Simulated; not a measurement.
# SiP2H (quartet): one geometry, many settings

Aim: run SiP2H (quartet) at one geometry under a spread of methods and options, and see what each costs and gives.

Method: the settings change from run to run; program: unnamed code, Gaussian basis.

25 further runs of the same task are left out: 11 that didn't finish, 14 set aside as unsound or not needed.

## (1) The system

The geometry is a PBE0/def2-TZVP stationary point (not a proven minimum).

4 atoms, charge 0, spin multiplicity 4.

Atoms are counted from 1 here; the program's logs count them from 0.

Bond lengths: P1–Si2 2.115 Å, P1–H4 1.424 Å, Si2–P3 2.201 Å. Angles: Si2–P1–H4 96.7°, P1–Si2–P3 110.2°.

## (2) CCSDT(Q)/B on UHF/STO-3G

in.yaml reads:

```yaml
crystal:
  periodic: [false, false, false]
  atoms:
    - {symbol: P, position_ang: [0.000000, -0.439635, 1.712071]}
    - {symbol: Si, position_ang: [0.000000, 0.841866, 0.028977]}
    - {symbol: P, position_ang: [0.000000, -0.342749, -1.826264]}
    - {symbol: H, position_ang: [0.000000, 0.584513, 2.701693]}
basis:
  gaussian: {orbitals: STO-3G}
magnetization: {spin_polarized: true, initial_magnetization: 3}
correlation: {method: ccsdt_q_b, electrons: outside_noble_gas}
accuracy: high
```

Launch:

```
dft run in.yaml --threads 1 --pin off --events-out ev --progress --plain --max-ram 2393MiB
```

Output:

```text
Functional definition: HF
  name "HF"
  cite "Fock, Z. Phys. 61, 126 (1930) doi:10.1007/BF01340294"
  parent pbe
  exchange = exact_x
  correlation = 0
507 factors; integrals over basis functions are off by at most 5.5e-9 eV
mean field evaluation 1: about -26117.9716 eV, gradient 1.0e1 eV
mean field evaluation 2: about -26118.0022 eV, gradient 1.0e1 eV
mean field evaluation 4: about -26119.7351 eV, gradient 2.9e0 eV
mean field evaluation 8: about -26120.3009 eV, gradient 1.6e-1 eV
mean field evaluation 16: about -26120.3000 eV, gradient 2.8e-8 eV
mean field evaluation 32: about -26119.7115 eV, gradient 2.7e0 eV
mean field evaluation 64: about -26120.2661 eV, gradient 1.6e-1 eV
mean field evaluation 96: about -26120.3000 eV, gradient 3.5e-7 eV
mean field evaluation 128: about -26119.7961 eV, gradient 9.1e-1 eV
mean field evaluation 160: about -26120.0797 eV, gradient 1.4e0 eV
mean field evaluation 192: about -26120.1274 eV, gradient 1.5e-2 eV
mean field evaluation 224: about -26120.2940 eV, gradient 2.7e-1 eV
mean field evaluation 256: about -26119.5686 eV, gradient 3.3e-3 eV
mean field evaluation 288: about -26118.3891 eV, gradient 1.1e-2 eV
mean field evaluation 320: about -26117.5582 eV, gradient 2.7e0 eV
mean field evaluation 352: about -26116.6786 eV, gradient 2.9e0 eV
mean field evaluation 384: about -26117.7442 eV, gradient 5.2e-1 eV
mean field evaluation 416: about -26117.6966 eV, gradient 4.0e-1 eV
mean field evaluation 448: about -26117.1673 eV, gradient 2.6e0 eV
mean field evaluation 480: about -26119.2793 eV, gradient 2.7e0 eV
mean field evaluation 512: about -26117.7300 eV, gradient 1.6e-1 eV
mean field evaluation 544: about -26116.2832 eV, gradient 2.2e-2 eV
mean field evaluation 576: about -26115.6664 eV, gradient 3.8e0 eV
mean field evaluation 608: about -26119.7467 eV, gradient 1.8e0 eV
mean field evaluation 640: about -26119.8153 eV, gradient 2.7e-3 eV
mean field evaluation 672: about -26118.3891 eV, gradient 7.6e-3 eV
mean field evaluation 704: about -26118.1416 eV, gradient 3.4e-3 eV
mean field evaluation 736: about -26118.7858 eV, gradient 6.0e0 eV
mean field evaluation 768: about -26110.4267 eV, gradient 1.1e1 eV
mean field evaluation 800: about -26117.6653 eV, gradient 4.3e-1 eV
mean field evaluation 832: about -26119.5686 eV, gradient 4.0e-4 eV
mean field -26120.31392785 eV, -959.9038318640 hartree, gradient 1.1e-8 eV, S^2 4.302957; 23 other end points of the search recorded, 0 dependent functions left out
determinant -26120.31392785 eV, -959.9038318640 hartree, with singles and doubles -26123.05075990 eV, -960.0044085866 hartree
determinant -26120.29997060 eV, -959.9033189445 hartree, with singles and doubles -26123.10826118 eV, -960.0065217197 hartree
determinant -26120.12738488 eV, -959.8969765360 hartree, with singles and doubles -26122.93359653 eV, -960.0001029123 hartree
determinant -26119.81532455 eV, -959.8855085305 hartree, with singles and doubles -26122.08785535 eV, -959.9690224969 hartree
determinant -26119.01935049 eV, -959.8562570235 hartree, with singles and doubles -26122.02940560 eV, -959.9668745083 hartree
determinant -26118.59139111 eV, -959.8405298063 hartree, with singles and doubles -26122.77914806 eV, -959.9944270356 hartree
determinant -26118.38907758 eV, -959.8330949213 hartree, with singles and doubles -26120.32795045 eV, -959.9043471850 hartree
determinant -26118.14159588 eV, -959.8240001363 hartree, with singles and doubles -26120.17182721 eV, -959.8986097616 hartree
determinant -26117.72772411 eV, -959.8087906292 hartree, with singles and doubles -26120.74507783 eV, -959.9196763335 hartree
determinant -26116.95390907 eV, -959.7803534513 hartree, with singles and doubles -26120.27997576 eV, -959.9025841475 hartree
determinant -26120.31392785 eV, -959.9038318640 hartree, with singles and doubles -26123.13251491 eV, -960.0074130279 hartree
determinant -26120.29997060 eV, -959.9033189445 hartree, with singles and doubles -26123.14684053 eV, -960.0079394847 hartree
determinant -26120.12738488 eV, -959.8969765360 hartree, with singles and doubles -26123.11380953 eV, -960.0067256177 hartree
determinant -26118.59139111 eV, -959.8405298063 hartree, with singles and doubles -26123.04398841 eV, -960.0041597387 hartree
mean field evaluation 864: about -26120.2678 eV, gradient 8.2e-2 eV
15 core orbitals not correlated: weight in the atoms' cores, before any rotation towards them, 1.000 or more for the frozen orbitals, at most 0.000 for the correlated occupied ones
reference -26120.29997060 eV, -959.9033189445 hartree; 9, 6 occupied and 4, 7 virtual orbitals, 507 factors
second order -1.58386854 eV of doubles, -0.00000000 eV of singles
cycle   1  -1.99784657 eV  change   -4.1e-1 eV  update   9.8e-2
cycle   2  -2.44072492 eV  change   -4.4e-1 eV  update   6.7e-2
cycle   3  -2.67407717 eV  change   -2.3e-1 eV  update   4.7e-2
cycle   4  -2.81938448 eV  change   -1.5e-1 eV  update   3.2e-2
cycle   5  -2.88883999 eV  change   -6.9e-2 eV  update   1.8e-2
cycle   6  -2.93194021 eV  change   -4.3e-2 eV  update   1.2e-2
cycle   7  -2.94992124 eV  change   -1.8e-2 eV  update   7.0e-3
cycle   8  -2.96096037 eV  change   -1.1e-2 eV  update   4.3e-3
cycle   9  -2.96400322 eV  change   -3.0e-3 eV  update   2.5e-3
cycle  10  -2.96337663 eV  change    6.3e-4 eV  update   1.4e-3
cycle  11  -2.96371199 eV  change   -3.4e-4 eV  update   8.3e-4
cycle  12  -2.96414502 eV  change   -4.3e-4 eV  update   4.9e-4
cycle  13  -2.96469591 eV  change   -5.5e-4 eV  update   2.7e-4
cycle  14  -2.96478385 eV  change   -8.8e-5 eV  update   1.6e-4
cycle  15  -2.96466172 eV  change    1.2e-4 eV  update   1.0e-4
cycle  16  -2.96456710 eV  change    9.5e-5 eV  update   6.4e-5
cycle  17  -2.96453244 eV  change    3.5e-5 eV  update   4.7e-5
cycle  18  -2.96450790 eV  change    2.5e-5 eV  update   3.5e-5
cycle  19  -2.96446260 eV  change    4.5e-5 eV  update   2.5e-5
cycle  20  -2.96442896 eV  change    3.4e-5 eV  update   1.6e-5
cycle  21  -2.96440087 eV  change    2.8e-5 eV  update   1.1e-5
cycle  22  -2.96438327 eV  change    1.8e-5 eV  update   7.3e-6
cycle  23  -2.96437871 eV  change    4.6e-6 eV  update   4.7e-6
cycle  24  -2.96437637 eV  change    2.3e-6 eV  update   3.3e-6
cycle  25  -2.96437390 eV  change    2.5e-6 eV  update   2.2e-6
cycle  26  -2.96437348 eV  change    4.2e-7 eV  update   1.4e-6
cycle  27  -2.96437442 eV  change   -9.4e-7 eV  update   8.7e-7
cycle  28  -2.96437516 eV  change   -7.3e-7 eV  update   5.7e-7
cycle  29  -2.96437602 eV  change   -8.6e-7 eV  update   3.7e-7
cycle  30  -2.96437644 eV  change   -4.2e-7 eV  update   2.5e-7
cycle  31  -2.96437676 eV  change   -3.2e-7 eV  update   1.7e-7
cycle  32  -2.96437700 eV  change   -2.5e-7 eV  update   1.2e-7
cycle  33  -2.96437698 eV  change    2.3e-8 eV  update   8.5e-8
cycle  34  -2.96437704 eV  change   -5.6e-8 eV  update   6.0e-8
cycle  35  -2.96437640 eV  change    6.4e-7 eV  update   3.0e-7
cycle  36  -2.96437595 eV  change    4.5e-7 eV  update   2.2e-7
cycle  37  -2.96437541 eV  change    5.4e-7 eV  update   1.8e-7
cycle  38  -2.96437485 eV  change    5.6e-7 eV  update   1.3e-7
cycle  39  -2.96437474 eV  change    1.0e-7 eV  update   6.7e-8
cycle  40  -2.96437467 eV  change    7.5e-8 eV  update   4.9e-8
cycle  41  -2.96437455 eV  change    1.1e-7 eV  update   3.4e-8
cycle  42  -2.96437452 eV  change    3.8e-8 eV  update   2.3e-8
cycle  43  -2.96437454 eV  change   -2.5e-8 eV  update   1.5e-8
cycle  44  -2.96437454 eV  change    3.6e-9 eV  update   7.1e-9
cycle  45  -2.96437453 eV  change    5.6e-9 eV  update   4.2e-9
cycle  46  -2.96437453 eV  change    1.1e-9 eV  update   2.3e-9
cycle  47  -2.96437453 eV  change   -1.4e-9 eV  update   1.4e-9
cycle  48  -2.96437453 eV  change   -1.9e-9 eV  update  9.2e-10
cycle  49  -2.96437454 eV  change   -1.6e-9 eV  update  6.3e-10
cycle  50  -2.96437454 eV  change  -6.0e-10 eV  update  4.2e-10
perturbative correction -0.01477784 eV, -0.0005430757 hartree
Total energy: -26123.27912298 eV, -960.0128007751 hartree
```

It took 9 s on 1 thread of Arm Neoverse V2, shared host.

From the report: ⟨S²⟩ of the determinant 4.355 (pure quartet: 3.75); correlation -2.9792 eV; T1 0.068; largest double amplitude 0.28. The determinant is far from a pure spin state, so its energy mixes those of several spin states (harmless only where they are near-degenerate, as at dissociation).

## (3) MP2 on ROHF/cc-pVDZ

Changes to in.yaml since step 2:

```diff
@@ -8,5 +8,5 @@
 basis:
-  gaussian: {orbitals: STO-3G}
-magnetization: {spin_polarized: true, initial_magnetization: 3}
-correlation: {method: ccsdt_q_b, electrons: outside_noble_gas}
-accuracy: high
+  gaussian: {orbitals: cc-pVDZ}
+magnetization: {spin_polarized: false, initial_magnetization: 3}
+correlation: {method: mp2, electrons: outside_noble_gas}
+output: {forces: true}
```

Launched as before.

Output:

```text
Functional definition: HF
  name "HF"
  cite "Fock, Z. Phys. 61, 126 (1930) doi:10.1007/BF01340294"
  parent pbe
  exchange = exact_x
  correlation = 0
616 factors; integrals over basis functions are off by at most 9.6e-4 eV
mean field evaluation 1: about -26418.2667 eV, gradient 1.0e1 eV
mean field evaluation 2: about -26418.2961 eV, gradient 1.0e1 eV
mean field evaluation 4: about -26419.3659 eV, gradient 4.1e0 eV
mean field evaluation 8: about -26419.6562 eV, gradient 3.7e-1 eV
mean field evaluation 16: about -26415.2206 eV, gradient 1.9e1 eV
mean field evaluation 32: about -26419.6571 eV, gradient 6.9e-2 eV
mean field evaluation 64: about -26417.2583 eV, gradient 4.4e-1 eV
mean field evaluation 96: about -26412.7940 eV, gradient 1.8e1 eV
mean field evaluation 128: about -26417.2896 eV, gradient 5.8e-4 eV
mean field -26419.65735421 eV, -970.9044998802 hartree, gradient 2.0e-6 eV, S^2 3.750000; 11 other end points of the search recorded, 0 dependent functions left out
mean field evaluation 160: about -26420.0840 eV, gradient 6.1e-1 eV
mean field evaluation 192: about -26419.0637 eV, gradient 5.1e0 eV
mean field evaluation 224: about -26419.4573 eV, gradient 3.8e-3 eV
15 core orbitals not correlated: weight in the atoms' cores, before any rotation towards them, 1.000 or more for the frozen orbitals, at most 0.000 for the correlated occupied ones
reference -26419.65735421 eV, -970.9044998802 hartree; 9, 6 occupied and 35, 38 virtual orbitals, 616 factors
second order -7.44531778 eV of doubles, -0.12227464 eV of singles
the calculation of the forces begins
Total energy: -26427.22494663 eV, -971.1826037722 hartree
Atom 0 at     0.000000    -0.439635     1.712071 Å, force    -0.000000    -0.176546     0.013662 eV/Å
Atom 1 at     0.000000     0.841866     0.028977 Å, force     0.000000     0.679581     0.915917 eV/Å
Atom 2 at     0.000000    -0.342749    -1.826264 Å, force     0.000000    -0.612931    -0.983531 eV/Å
Atom 3 at     0.000000     0.584513     2.701693 Å, force    -0.000000     0.109896     0.053952 eV/Å
Dipole moment:     0.000000     0.224948    -0.052654 e Å
```

Run time: 7 s. Hardware: 1 thread of Arm Neoverse V2, shared host.

## (4) BCCD on UHF/cc-pVDZ

Changes to in.yaml since step 3:

```diff
@@ -9,4 +9,5 @@
   gaussian: {orbitals: cc-pVDZ}
-magnetization: {spin_polarized: false, initial_magnetization: 3}
-correlation: {method: mp2, electrons: outside_noble_gas}
+magnetization: {spin_polarized: true, initial_magnetization: 3}
+correlation: {method: bccd, electrons: outside_noble_gas, diis_vectors: 1}
+scf: {lower_state_search: light}
 output: {forces: true}
```

The command is unchanged.

Output:

```text
Functional definition: HF
  name "HF"
  cite "Fock, Z. Phys. 61, 126 (1930) doi:10.1007/BF01340294"
  parent pbe
  exchange = exact_x
  correlation = 0
616 factors; integrals over basis functions are off by at most 9.6e-4 eV
mean field evaluation 1: about -26418.3757 eV, gradient 8.6e0 eV
mean field evaluation 2: about -26418.4076 eV, gradient 8.7e0 eV
mean field evaluation 4: about -26419.8366 eV, gradient 2.6e0 eV
mean field evaluation 8: about -26420.1045 eV, gradient 3.7e-1 eV
mean field evaluation 16: about -26420.1173 eV, gradient 1.8e-6 eV
mean field evaluation 32: about -26420.1173 eV, gradient 9.5e-3 eV
mean field evaluation 64: about -26419.4572 eV, gradient 5.8e-2 eV
mean field evaluation 96: about -26420.0931 eV, gradient 4.4e-1 eV
mean field evaluation 128: about -26419.4569 eV, gradient 1.9e-2 eV
mean field evaluation 160: about -26414.2050 eV, gradient 1.2e1 eV
mean field evaluation 192: about -26419.4573 eV, gradient 5.0e-3 eV
mean field evaluation 224: about -26417.2301 eV, gradient 1.3e0 eV
mean field evaluation 256: about -26416.0624 eV, gradient 6.9e0 eV
mean field evaluation 288: about -26419.1904 eV, gradient 4.0e-1 eV
mean field evaluation 320: about -26419.1650 eV, gradient 3.1e-1 eV
mean field evaluation 352: about -26419.1862 eV, gradient 1.4e-1 eV
mean field evaluation 384: about -26417.2881 eV, gradient 1.4e-4 eV
mean field evaluation 416: about -26417.0537 eV, gradient 1.6e0 eV
mean field evaluation 448: about -26417.5577 eV, gradient 3.4e0 eV
mean field evaluation 480: about -26417.9013 eV, gradient 7.6e-4 eV
mean field evaluation 512: about -26417.3340 eV, gradient 6.3e-2 eV
mean field evaluation 544: about -26418.0042 eV, gradient 4.0e-4 eV
mean field evaluation 576: about -26418.1155 eV, gradient 1.4e0 eV
mean field evaluation 608: about -26415.5392 eV, gradient 8.8e0 eV
mean field evaluation 640: about -26419.4573 eV, gradient 1.6e-6 eV
mean field -26420.11729886 eV, -970.9214025345 hartree, gradient 1.8e-6 eV, S^2 4.100379; 20 other end points of the search recorded, 0 dependent functions left out
determinant -26420.11729886 eV, -970.9214025345 hartree, with singles and doubles -26428.46111171 eV, -971.2280320009 hartree
determinant -26419.81514785 eV, -970.9102986894 hartree, with singles and doubles -26428.33293470 eV, -971.2233215826 hartree
determinant -26419.81183807 eV, -970.9101770573 hartree, with singles and doubles -26428.37983585 eV, -971.2250451681 hartree
determinant -26419.45726069 eV, -970.8971465791 hartree, with singles and doubles -26427.60008197 eV, -971.1963897416 hartree
determinant -26418.31030592 eV, -970.8549967687 hartree, with singles and doubles -26425.92892472 eV, -971.1349758456 hartree
determinant -26418.00417613 eV, -970.8437467063 hartree, with singles and doubles -26425.86077398 eV, -971.1324713521 hartree
determinant -26417.90128670 eV, -970.8399655896 hartree, with singles and doubles -26426.62793807 eV, -971.1606641124 hartree
determinant -26417.63627250 eV, -970.8302264973 hartree, with singles and doubles -26426.22045627 eV, -971.1456894324 hartree
determinant -26417.40758253 eV, -970.8218222959 hartree, with singles and doubles -26425.83337011 eV, -971.1314642785 hartree
determinant -26417.33460227 eV, -970.8191403211 hartree, with singles and doubles -26426.44034986 eV, -971.1537703729 hartree
determinant -26417.28807762 eV, -970.8174305717 hartree, with singles and doubles -26425.87196541 eV, -971.1328826296 hartree
determinant -26420.11729886 eV, -970.9214025345 hartree, with singles and doubles -26428.47002822 eV, -971.2283596767 hartree
determinant -26419.81514785 eV, -970.9102986894 hartree, with singles and doubles -26428.38070675 eV, -971.2250771732 hartree
determinant -26419.81183807 eV, -970.9101770573 hartree, with singles and doubles -26428.40834234 eV, -971.2260927623 hartree
15 core orbitals not correlated: weight in the atoms' cores, before any rotation towards them, 1.000 or more for the frozen orbitals, at most 0.000 for the correlated occupied ones
reference -26420.11729886 eV, -970.9214025345 hartree; 9, 6 occupied and 35, 38 virtual orbitals, 616 factors
second order -6.89173703 eV of doubles, -0.00000000 eV of singles
cycle   1  -8.32265736 eV  change    3.0e-2 eV  update   2.7e-2
cycle   2  -8.32918414 eV  change   -6.5e-3 eV  update   9.2e-3
cycle   3  -8.32031424 eV  change    8.9e-3 eV  update   6.8e-3
cycle   4  -8.32044597 eV  change   -1.3e-4 eV  update   5.0e-3
cycle   5  -8.31767429 eV  change    2.8e-3 eV  update   3.8e-3
cycle   6  -8.31850747 eV  change   -8.3e-4 eV  update   3.0e-3
cycle   7  -8.31788228 eV  change    6.3e-4 eV  update   2.5e-3
cycle   8  -8.31807527 eV  change   -1.9e-4 eV  update   2.2e-3
cycle   9  -8.31749737 eV  change    5.8e-4 eV  update   1.8e-3
cycle  10  -8.31766787 eV  change   -1.7e-4 eV  update   1.5e-3
cycle  11  -8.31730723 eV  change    3.6e-4 eV  update   1.2e-3
cycle  12  -8.31739065 eV  change   -8.3e-5 eV  update   1.0e-3
cycle  13  -8.31718356 eV  change    2.1e-4 eV  update   9.0e-4
cycle  14  -8.31721270 eV  change   -2.9e-5 eV  update   7.8e-4
cycle  15  -8.31699344 eV  change    2.2e-4 eV  update   6.2e-4
cycle  16  -8.31704780 eV  change   -5.4e-5 eV  update   5.1e-4
cycle  17  -8.31694783 eV  change    1.0e-4 eV  update   4.3e-4
cycle  18  -8.31695760 eV  change   -9.8e-6 eV  update   3.9e-4
cycle  19  -8.31685416 eV  change    1.0e-4 eV  update   3.3e-4
cycle  20  -8.31686903 eV  change   -1.5e-5 eV  update   2.7e-4
cycle  21  -8.31680260 eV  change    6.6e-5 eV  update   2.2e-4
cycle  22  -8.31681504 eV  change   -1.2e-5 eV  update   1.9e-4
cycle  23  -8.31677690 eV  change    3.8e-5 eV  update   1.6e-4
cycle  24  -8.31677700 eV  change   -9.2e-8 eV  update   1.4e-4
cycle  25  -8.31673524 eV  change    4.2e-5 eV  update   1.2e-4
cycle  26  -8.31674373 eV  change   -8.5e-6 eV  update   9.5e-5
cycle  27  -8.31672451 eV  change    1.9e-5 eV  update   7.9e-5
cycle  28  -8.31672596 eV  change   -1.5e-6 eV  update   7.0e-5
cycle  29  -8.31670738 eV  change    1.9e-5 eV  update   6.1e-5
cycle  30  -8.31670880 eV  change   -1.4e-6 eV  update   5.1e-5
cycle  31  -8.31669584 eV  change    1.3e-5 eV  update   4.0e-5
cycle  32  -8.31669836 eV  change   -2.5e-6 eV  update   3.4e-5
cycle  33  -8.31669134 eV  change    7.0e-6 eV  update   3.0e-5
cycle  34  -8.31669129 eV  change    5.4e-8 eV  update   2.6e-5
cycle  35  -8.31668345 eV  change    7.8e-6 eV  update   2.2e-5
cycle  36  -8.31668498 eV  change   -1.5e-6 eV  update   1.8e-5
cycle  37  -8.31668123 eV  change    3.8e-6 eV  update   1.5e-5
cycle  38  -8.31668148 eV  change   -2.5e-7 eV  update   1.3e-5
cycle  39  -8.31667830 eV  change    3.2e-6 eV  update   1.1e-5
cycle  40  -8.31667850 eV  change   -2.0e-7 eV  update   9.4e-6
cycle  41  -8.31667586 eV  change    2.6e-6 eV  update   7.5e-6
cycle  42  -8.31667636 eV  change   -5.0e-7 eV  update   6.3e-6
cycle  43  -8.31667498 eV  change    1.4e-6 eV  update   5.5e-6
cycle  44  -8.31667527 eV  change   -2.9e-7 eV  update   4.8e-6
cycle  45  -8.31667379 eV  change    1.5e-6 eV  update   4.0e-6
cycle  46  -8.31667399 eV  change   -2.0e-7 eV  update   3.3e-6
cycle  47  -8.31667324 eV  change    7.5e-7 eV  update   2.7e-6
cycle  48  -8.31667331 eV  change   -7.2e-8 eV  update   2.4e-6
cycle  49  -8.31667280 eV  change    5.1e-7 eV  update   2.1e-6
cycle  50  -8.31667266 eV  change    1.4e-7 eV  update   1.8e-6
cycle  51  -8.31667231 eV  change    3.5e-7 eV  update   1.4e-6
cycle  52  -8.31667239 eV  change   -8.8e-8 eV  update   1.2e-6
cycle  53  -8.31667216 eV  change    2.3e-7 eV  update   1.0e-6
cycle  54  -8.31667208 eV  change    8.0e-8 eV  update   9.0e-7
cycle  55  -8.31667184 eV  change    2.4e-7 eV  update   7.5e-7
cycle  56  -8.31667186 eV  change   -2.3e-8 eV  update   6.2e-7
cycle  57  -8.31667179 eV  change    7.6e-8 eV  update   5.1e-7
cycle  58  -8.31667179 eV  change    3.0e-9 eV  update   4.5e-7
cycle  59  -8.31667169 eV  change    9.1e-8 eV  update   3.9e-7
cycle  60  -8.31667170 eV  change   -5.3e-9 eV  update   3.4e-7
cycle  61  -8.31667164 eV  change    5.7e-8 eV  update   2.8e-7
cycle  62  -8.31667161 eV  change    3.8e-8 eV  update   2.5e-7
cycle  63  -8.31667156 eV  change    5.0e-8 eV  update   2.2e-7
cycle  64  -8.31667163 eV  change   -7.4e-8 eV  update   1.9e-7
cycle  65  -8.31667153 eV  change    9.7e-8 eV  update   1.6e-7
cycle  66  -8.31667162 eV  change   -8.5e-8 eV  update   1.5e-7
cycle  67  -8.31667159 eV  change    3.1e-8 eV  update   1.3e-7
cycle  68  -8.31667160 eV  change   -1.6e-8 eV  update   1.1e-7
cycle  69  -8.31667159 eV  change    1.6e-8 eV  update   1.0e-7
cycle  70  -8.31667152 eV  change    6.5e-8 eV  update   9.2e-8
cycle  71  -8.31667153 eV  change   -9.8e-9 eV  update   8.5e-8
cycle   1  -8.31667128 eV  update   1.3e-7
cycle   2  -8.31667125 eV  change    2.6e-8 eV  update   7.7e-8
cycle   3  -8.31667125 eV  change    7.3e-9 eV  update   6.1e-8
the calculation of the forces begins
Total energy: -26428.43397011 eV, -971.2270345656 hartree
Atom 0 at     0.000000    -0.439635     1.712071 Å, force     0.000000    -0.401963     0.306809 eV/Å
Atom 1 at     0.000000     0.841866     0.028977 Å, force    -0.000000     0.726252     0.328195 eV/Å
Atom 2 at     0.000000    -0.342749    -1.826264 Å, force     0.000000    -0.449853    -0.780145 eV/Å
Atom 3 at     0.000000     0.584513     2.701693 Å, force    -0.000000     0.125565     0.145141 eV/Å
Dipole moment:     0.000000     0.223326    -0.012944 e Å
```

Run time: 37 s. Hardware: 1 thread of Arm Neoverse V2, shared host; peak memory 0.3 GiB.

From the report: ⟨S²⟩ of the determinant 4.100 (pure quartet: 3.75); correlation -8.3167 eV; largest double amplitude 0.12.

[end of part 1 of 2]
